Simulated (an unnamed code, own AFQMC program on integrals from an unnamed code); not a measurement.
# C2H3O (doublet): AFQMC on the coupled-cluster ladder as a free ligand, def2-SVP, part 2 of 2

unnamed code, Gaussian basis, and an in-house AFQMC program on its integrals; all values are calculated; def2-SVP, frozen cores. Earlier steps stand in the parts before.

**13. CCSD(T) on UHF**

Input file in.yaml:

```yaml
crystal:
  periodic: [false, false, false]
  atoms:
    - {symbol: C, position_ang: [-2.110667, -2.078310, 1.552024]}
    - {symbol: C, position_ang: [-1.270436, -1.352435, 0.653677]}
    - {symbol: O, position_ang: [-0.640397, -0.353296, 0.982142]}
    - {symbol: H, position_ang: [-2.659160, -2.966144, 1.227319]}
    - {symbol: H, position_ang: [-2.202388, -1.733157, 2.585593]}
    - {symbol: H, position_ang: [-1.208250, -1.742858, -0.391156]}
basis:
  gaussian: {orbitals: def2-SVP}
magnetization: {spin_polarized: true, initial_magnetization: 1}
correlation: {method: ccsd_t, electrons: outside_noble_gas, hamiltonian_folder: ham}
```

Started as:

```console
$ dft run in.yaml --threads 2 --pin off --events-out ev --progress --plain --max-ram 34560MiB --backend cuda --devices 0, --max-vram 37GiB
```

Standard output, cut to the lines that bear on the results:

```text
Functional definition: HF
  name "HF"
  cite "Fock, Z. Phys. 61, 126 (1930) doi:10.1007/BF01340294"
  parent pbe
[...]
576 factors; integrals over basis functions are off by at most 1.1e-3 eV
[...]
mean field -4141.12543963 eV, -152.1835529509 hartree, gradient 2.3e-6 eV, S^2 0.925520; 3 other end points of the search recorded, 0 dependent functions left out
determinant -4141.12543963 eV, -152.1835529509 hartree, with singles and doubles -4153.22248915 eV, -152.6281113210 hartree
determinant -4139.63956334 eV, -152.1289480044 hartree, with singles and doubles -4151.76773328 eV, -152.5746500287 hartree
determinant -4139.62872411 eV, -152.1285496700 hartree, with singles and doubles -4151.78280580 eV, -152.5752039337 hartree
3 core orbitals not correlated: weight in the atoms' cores, before any rotation towards them, 1.000 or more for the frozen orbitals, at most 0.000 for the correlated occupied ones
reference -4141.12543963 eV, -152.1835529509 hartree; 9, 8 occupied and 45, 46 virtual orbitals, 576 factors
second order -10.99254488 eV of doubles, -0.00000000 eV of singles
cycle   1  -12.09851388 eV  change   -1.5e-3 eV  update   2.4e-3
[...]
cycle   9  -12.10193606 eV  change    5.3e-6 eV  update   2.8e-6
perturbative correction -0.36121916 eV, -0.0132745593 hartree
Total energy: -4153.58859485 eV, -152.6415654573 hartree
```

Run time: 2.3 s. Hardware: 1 × NVIDIA H100 80GB HBM3 with 2 threads of AMD EPYC 7R13 (Zen 3), shared host; peak host memory 1.6 GiB.

From the report: ⟨S²⟩ of the determinant 0.926 (pure doublet: 0.75); correlation -12.4632 eV; T1 0.032; largest double amplitude 0.08.

This run also writes the integrals to the folder ham.

**14. CCSDT(Q) on UHF**

Edit in.yaml of step 13 so:

```diff
@@ -12,2 +12,2 @@
 magnetization: {spin_polarized: true, initial_magnetization: 1}
-correlation: {method: ccsd_t, electrons: outside_noble_gas, hamiltonian_folder: ham}
+correlation: {method: ccsdt_q, electrons: outside_noble_gas}
```

The command is unchanged.

Standard output, cut to the lines that bear on the results:

```text
Functional definition: HF
  name "HF"
  cite "Fock, Z. Phys. 61, 126 (1930) doi:10.1007/BF01340294"
  parent pbe
[...]
1066 factors; integrals over basis functions are off by at most 1.5e-7 eV
[...]
mean field -4141.12550729 eV, -152.1835554373 hartree, gradient 2.3e-6 eV, S^2 0.925520; 3 other end points of the search recorded, 0 dependent functions left out
determinant -4141.12550729 eV, -152.1835554373 hartree, with singles and doubles -4153.22256006 eV, -152.6281139267 hartree
determinant -4139.63962590 eV, -152.1289503034 hartree, with singles and doubles -4151.76780592 eV, -152.5746526984 hartree
determinant -4139.62878496 eV, -152.1285519061 hartree, with singles and doubles -4151.78287956 eV, -152.5752066443 hartree
3 core orbitals not correlated: weight in the atoms' cores, before any rotation towards them, 1.000 or more for the frozen orbitals, at most 0.000 for the correlated occupied ones
reference -4141.12550729 eV, -152.1835554373 hartree; 9, 8 occupied and 45, 46 virtual orbitals, 1066 factors
second order -10.99258299 eV of doubles, -0.00000000 eV of singles
cycle   1  -11.49491494 eV  change   -5.0e-1 eV  update   1.0e-1
[...]
cycle  20  -12.49945866 eV  change   -8.6e-7 eV  update   6.8e-7
perturbative correction -0.03405090 eV, -0.0012513474 hartree
Total energy: -4153.65901685 eV, -152.6441534179 hartree
```

Wall time 8 s (1 × NVIDIA H100 80GB HBM3 with 2 threads of AMD EPYC 7R13 (Zen 3), shared host); peak host memory 1.6 GiB.

From the report: ⟨S²⟩ of the determinant 0.926 (pure doublet: 0.75); correlation -12.5335 eV; T1 0.034; largest double amplitude 0.09.

**15. CCSD(T) on UHF**

Edit in.yaml of step 14 so:

```diff
@@ -10,4 +10,4 @@
 basis:
-  gaussian: {orbitals: def2-SVP}
+  gaussian: {orbitals: def2-TZVPP}
 magnetization: {spin_polarized: true, initial_magnetization: 1}
-correlation: {method: ccsdt_q, electrons: outside_noble_gas}
+correlation: {method: ccsd_t, electrons: outside_noble_gas}
```

The command is unchanged.

Standard output, cut to the lines that bear on the results:

```text
Functional definition: HF
  name "HF"
  cite "Fock, Z. Phys. 61, 126 (1930) doi:10.1007/BF01340294"
  parent pbe
[...]
820 factors; integrals over basis functions are off by at most 8.6e-4 eV
[...]
mean field -4146.00825009 eV, -152.3629929254 hartree, gradient 1.3e-6 eV, S^2 0.916347; 2 other end points of the search recorded, 0 dependent functions left out
determinant -4146.00825009 eV, -152.3629929254 hartree, with singles and doubles -4160.90379402 eV, -152.9103940683 hartree
determinant -4144.55879426 eV, -152.3097264063 hartree, with singles and doubles -4159.46861856 eV, -152.8576523432 hartree
determinant -4144.55350168 eV, -152.3095319074 hartree, with singles and doubles -4159.49251169 eV, -152.8585303992 hartree
3 core orbitals not correlated: weight in the atoms' cores, before any rotation towards them, 1.000 or more for the frozen orbitals, at most 0.000 for the correlated occupied ones
reference -4146.00825009 eV, -152.3629929254 hartree; 9, 8 occupied and 123, 124 virtual orbitals, 820 factors
second order -13.84890370 eV of doubles, -0.00000000 eV of singles
cycle   1  -14.75096001 eV  change    -1.3e0 eV  update   2.2e-2
[...]
cycle  11  -14.79020032 eV  change    4.8e-6 eV  update   6.3e-6
perturbative correction -0.60020124 eV, -0.0220569886 hartree
Total energy: -4161.39865165 eV, -152.9285797506 hartree
```

It took 3.1 s on 1 × NVIDIA H100 80GB HBM3 with 2 threads of AMD EPYC 7R13 (Zen 3), shared host; peak host memory 1.6 GiB.

From the report: ⟨S²⟩ of the determinant 0.916 (pure doublet: 0.75); correlation -15.3904 eV; T1 0.031; largest double amplitude 0.07.

**16. CCSD(T) on UHF**

Edit in.yaml of step 15 so:

```diff
@@ -10,3 +10,3 @@
 basis:
-  gaussian: {orbitals: def2-TZVPP}
+  gaussian: {orbitals: "def2-QZVPP.json"}
 magnetization: {spin_polarized: true, initial_magnetization: 1}
```

The command is unchanged.

Standard output, cut to the lines that bear on the results:

```text
Functional definition: HF
  name "HF"
  cite "Fock, Z. Phys. 61, 126 (1930) doi:10.1007/BF01340294"
  parent pbe
[...]
1587 factors; integrals over basis functions are off by at most 9.1e-4 eV
[...]
mean field -4146.19737776 eV, -152.3699432391 hartree, gradient 1.6e-6 eV, S^2 0.915921; 2 other end points of the search recorded, 0 dependent functions left out
determinant -4146.19737776 eV, -152.3699432391 hartree, with singles and doubles -4162.13622745 eV, -152.9556851614 hartree
determinant -4144.75427040 eV, -152.3169100219 hartree, with singles and doubles -4160.69880535 eV, -152.9028608737 hartree
determinant -4144.74884314 eV, -152.3167105737 hartree, with singles and doubles -4160.72647919 eV, -152.9038778687 hartree
3 core orbitals not correlated: weight in the atoms' cores, before any rotation towards them, 1.000 or more for the frozen orbitals, at most 0.000 for the correlated occupied ones
reference -4146.19737776 eV, -152.3699432391 hartree; 9, 8 occupied and 249, 250 virtual orbitals, 1587 factors
second order -14.89000752 eV of doubles, -0.00000000 eV of singles
cycle   1  -15.61307587 eV  change    -1.7e0 eV  update   2.6e-2
[...]
cycle  11  -15.67359205 eV  change    4.3e-6 eV  update   9.3e-6
perturbative correction -0.67244454 eV, -0.0247118812 hartree
Total energy: -4162.54341435 eV, -152.9706490042 hartree
```

It took 7 s on 1 × NVIDIA H100 80GB HBM3 with 2 threads of AMD EPYC 7R13 (Zen 3), shared host; peak host memory 1.6 GiB.

From the report: ⟨S²⟩ of the determinant 0.916 (pure doublet: 0.75); correlation -16.3460 eV; T1 0.032; largest double amplitude 0.05.

**17. Phaseless AFQMC, CISD trial on UHF**

It reads the integrals that the CCSD(T) run on this determinant wrote.

Started as:

```console
$ afqmc ham --method phaseless --trial cisd --walkers 4000 --populations 20 --least-time 60 --time-step 0.005 --steps-per-block 50 --equilibration-blocks 56 --max-blocks 4000 --target-error 0.00024 --factor-cut 1e-05 --start spin_pure --seed 7412 --release-times 0.24,0.51,0.99,1.5 --release-step 0.03 --release-every 4 --taylor-order 6
```

Standard output:

```text
orbitals 54  electrons 9 8  factors 442 of 576
reference energy -152.18355295 Eh
CCSD correlation -0.44473789 Eh in 15 cycles, weight of the determinant in the CISD state 0.8308
energy of the start -152.609529 Eh
 block  time / (1/Eh)  mean weight  energy / Eh
     1     0.250  1.0000  -152.613693
     2     0.500  1.0001  -152.624904
     3     0.750  0.9999  -152.632387
     4     1.000  1.0001  -152.635539
     5     1.250  1.0002  -152.637701
     6     1.500  1.0007  -152.639162
     7     1.750  1.0005  -152.640644
     8     2.000  1.0004  -152.641550
     9     2.250  0.9997  -152.643363
    10     2.500  0.9997  -152.643553
    11     2.750  1.0004  -152.643608
    13     3.250  1.0000  -152.642098
    15     3.750  1.0002  -152.645409
    17     4.250  1.0004  -152.643462
    19     4.750  1.0001  -152.643906
    21     5.250  0.9999  -152.644706
    23     5.750  0.9996  -152.643026
    25     6.250  0.9999  -152.642873
    27     6.750  0.9998  -152.642944
    29     7.250  1.0001  -152.643005
    31     7.750  1.0003  -152.644030
    33     8.250  0.9997  -152.644534
    35     8.750  0.9999  -152.643484
    37     9.250  0.9993  -152.644615
    39     9.750  1.0000  -152.643220
    41    10.250  0.9996  -152.645641
    43    10.750  1.0000  -152.644175
    45    11.250  0.9996  -152.644806
    47    11.750  1.0004  -152.642588
    49    12.250  1.0001  -152.643883
    51    12.750  0.9995  -152.643025
    53    13.250  0.9999  -152.642684
    55    13.750  1.0000  -152.641320
    57    14.250  0.9996  -152.642391
    59    14.750  1.0005  -152.643732
    61    15.250  0.9999  -152.643781
    63    15.750  0.9996  -152.642921
    65    16.250  1.0006  -152.644325
    67    16.750  1.0003  -152.642961
    69    17.250  1.0001  -152.644588
    71    17.750  1.0000  -152.646249
    73    18.250  1.0001  -152.643247
    75    18.750  1.0001  -152.644360
    77    19.250  0.9999  -152.645097
    79    19.750  1.0003  -152.642599
    81    20.250  1.0001  -152.644084
    83    20.750  1.0001  -152.645279
    85    21.250  1.0007  -152.642900
    87    21.750  0.9998  -152.644849
    89    22.250  1.0002  -152.642695
    91    22.750  1.0000  -152.643516
    93    23.250  0.9997  -152.643507
    95    23.750  1.0002  -152.641316
    97    24.250  1.0000  -152.643268
    99    24.750  0.9999  -152.644433
   101    25.250  1.0002  -152.644054
   103    25.750  1.0001  -152.644171
   105    26.250  1.0000  -152.642556
error from the spread of 20 populations
released: time / (1/Eh)  energy / Eh  error  mean overlap
  0.24  -152.643541  0.000264  1.0010
  0.51  -152.644069  0.000270  0.9991
  0.99  -152.644574  0.000319  0.9867
  1.50  -152.643770  0.000357  0.9915
energy -152.643595 +/- 0.000207 Eh
```

Hardware: 1 × NVIDIA H100 80GB HBM3 with 4 threads of AMD EPYC 7R13 (Zen 3), shared host.

Energy -4153.6438 ± 0.0056 eV. Caveats: constraint bias not in the error.

**18. Phaseless AFQMC, single-determinant trial on UHF**

It reads the integrals that the CCSD(T) run on this determinant wrote.

Started as:

```console
$ afqmc ham --method phaseless --trial hf --walkers 4000 --populations 20 --least-time 40 --time-step 0.005 --steps-per-block 20 --equilibration-blocks 224 --max-blocks 4000 --target-error 0.0012000000000000001 --factor-cut 1e-05 --start spin_pure --seed 9172 --taylor-order 6
```

Standard output:

```text
orbitals 54  electrons 9 8  factors 442 of 576
reference energy -152.18355295 Eh
CCSD correlation -0.44473789 Eh in 15 cycles, weight of the determinant in the CISD state 0.8308
energy of the start -152.188890 Eh
 block  time / (1/Eh)  mean weight  energy / Eh
     1     0.100  1.0021  -152.321308
     2     0.200  1.0036  -152.413090
     3     0.300  1.0037  -152.470137
     4     0.400  1.0032  -152.510005
     5     0.500  1.0025  -152.540111
     6     0.600  1.0020  -152.564556
     7     0.700  1.0008  -152.580981
     8     0.800  1.0017  -152.595919
     9     0.900  1.0016  -152.609788
    10     1.000  1.0008  -152.619226
    15     1.500  1.0000  -152.635005
    22     2.200  1.0001  -152.644812
    29     2.900  0.9998  -152.641074
    36     3.600  1.0001  -152.645923
    43     4.300  0.9998  -152.642646
    50     5.000  1.0000  -152.645593
    57     5.700  1.0003  -152.643911
    64     6.400  1.0003  -152.644264
    71     7.100  0.9995  -152.642594
    78     7.800  0.9999  -152.640601
    85     8.500  1.0003  -152.640313
    92     9.200  1.0001  -152.649270
    99     9.900  0.9999  -152.647689
   106    10.600  1.0002  -152.641910
   113    11.300  0.9997  -152.651654
   120    12.000  1.0003  -152.649273
   127    12.700  1.0001  -152.644188
   134    13.400  0.9996  -152.658755
   141    14.100  1.0001  -152.648991
   148    14.800  0.9998  -152.648725
   155    15.500  1.0006  -152.649815
   162    16.200  0.9997  -152.645177
   169    16.900  1.0000  -152.641898
   176    17.600  0.9998  -152.643999
   183    18.300  1.0000  -152.642225
   190    19.000  0.9999  -152.650434
   197    19.700  1.0001  -152.641939
   204    20.400  0.9999  -152.647936
   211    21.100  1.0001  -152.645707
   218    21.800  1.0000  -152.643590
   225    22.500  0.9998  -152.656106
   232    23.200  0.9998  -152.636712
   239    23.900  1.0005  -152.635103
   246    24.600  1.0002  -152.639500
   253    25.300  1.0001  -152.639055
   260    26.000  1.0000  -152.643435
   267    26.700  1.0001  -152.646465
   274    27.400  0.9999  -152.641184
   281    28.100  1.0000  -152.636371
   288    28.800  0.9999  -152.642096
   295    29.500  0.9999  -152.644006
   302    30.200  0.9995  -152.648217
   309    30.900  1.0002  -152.649677
error from the spread of 20 populations
energy -152.643231 +/- 0.001152 Eh
```

Hardware: 1 × NVIDIA H100 80GB HBM3 with 4 threads of AMD EPYC 7R13 (Zen 3), shared host.

Energy -4153.6339 ± 0.0313 eV. Caveats: constraint bias not in the error.

**19. Free-projection AFQMC, CISD trial on UHF**

It reads the integrals that the CCSD(T) run on this determinant wrote.

Started as:

```console
$ afqmc ham --method free --trial cisd --walkers 4000 --time-step 0.03 --max-blocks 4000 --target-error 0.00048 --factor-cut 1e-05 --seed 7630 --times 0,0.21,0.42,0.81,1.2,1.8,2.4,3 --taylor-order 8
```

Standard output:

```text
orbitals 54  electrons 9 8  factors 442 of 576
reference energy -152.18355295 Eh
CCSD correlation -0.44473789 Eh in 15 cycles, weight of the determinant in the CISD state 0.8308
repeat  energy at the last time / Eh  error
    10  -152.644602  0.000382
    20  -152.644472  0.000407
    30  -152.644061  0.000343
time / (1/Eh)  energy / Eh  error  mean overlap
  0.00  -152.628402  0.000101  1.2039
  0.21  -152.636768  0.000095  1.2040
  0.42  -152.640082  0.000082  1.2030
  0.81  -152.642570  0.000113  1.2021
  1.20  -152.643273  0.000199  1.2052
  1.80  -152.643751  0.000189  1.2122
  2.40  -152.643730  0.000367  1.2219
  3.00  -152.644128  0.000339  1.2280
energy -152.644128 +/- 0.000339 Eh
```

Energy -4153.6583 ± 0.0092 eV. Caveats: remainder of the start not in the error; start is not spin pure.

**20. AFQMC on the ladder**

On the ROHF determinant, counted from CCSDT(Q) (a yardstick, not exact):

```tsv
level	energy (eV)	from CCSDT(Q) (kcal/mol)	statistical error (kcal/mol)
HF	-4140.7137	+298.45	
MP2	-4152.4562	+27.66	
CCSD	-4153.2066	+10.35	
CCSD(T)	-4153.5961	+1.37	
CCSDT(Q)	-4153.6555	0.00	
Phaseless AFQMC, CISD trial, step 0.005, 4000 walkers	-4153.6524	+0.07	0.10
Phaseless AFQMC, single-determinant trial, step 0.005, 4000 walkers	-4153.7039	-1.12	0.73
Free-projection AFQMC, CISD trial, step 0.03, 4000 walkers	-4153.6433	+0.28	0.23
```

On the UHF determinant, counted from CCSDT(Q) (a yardstick, not exact):

```tsv
level	energy (eV)	from CCSDT(Q) (kcal/mol)	statistical error (kcal/mol)
HF	-4141.1254	+289.03	
MP2	-4152.1180	+35.54	
CCSD	-4153.2274	+9.95	
CCSD(T)	-4153.5886	+1.62	
CCSDT(Q)	-4153.6590	0.00	
Phaseless AFQMC, CISD trial, step 0.005, 4000 walkers	-4153.6438	+0.35	0.13
Phaseless AFQMC, single-determinant trial, step 0.005, 4000 walkers	-4153.6339	+0.58	0.72
Free-projection AFQMC, CISD trial, step 0.03, 4000 walkers	-4153.6583	+0.02	0.21
```

The functionals' totals stand on their own zeros and serve differences with other points: PBE -4159.892 eV; r2SCAN -4162.540 eV; PBE0 -4160.092 eV; B3LYP -4164.924 eV; wB97M-V -4163.016 eV; B2PLYP -4160.614 eV.

**21. Outcome**

What follows sums up all 2 parts.

| quantity | value |
| --- | --- |
| CCSD(T) on ROHF from CCSDT(Q) | +1.37 kcal/mol |
| Phaseless AFQMC, CISD trial on ROHF from CCSDT(Q) | +0.07 ± 0.10 kcal/mol |
| Phaseless AFQMC, single-determinant trial on ROHF from CCSDT(Q) | -1.12 ± 0.73 kcal/mol |
| Free-projection AFQMC, CISD trial on ROHF from CCSDT(Q) | +0.28 ± 0.23 kcal/mol |
| CCSD(T) on UHF from CCSDT(Q) | +1.62 kcal/mol |
| Phaseless AFQMC, CISD trial on UHF from CCSDT(Q) | +0.35 ± 0.13 kcal/mol |
| Phaseless AFQMC, single-determinant trial on UHF from CCSDT(Q) | +0.58 ± 0.72 kcal/mol |
| Free-projection AFQMC, CISD trial on UHF from CCSDT(Q) | +0.02 ± 0.21 kcal/mol |

On ROHF the phaseless walk with the CISD trial lies +0.07 kcal/mol from CCSDT(Q), within three error bars. Free projection has no constraint; at the last time it gives +0.28 ± 0.23 kcal/mol. On UHF the phaseless walk with the CISD trial lies +0.35 kcal/mol from CCSDT(Q), within three error bars. Free projection has no constraint; at the last time it gives +0.02 ± 0.21 kcal/mol, and from a start that isn't spin pure other spins can mix in. Error bars are statistical and leave out the constraint, the time step and what remains of the start.
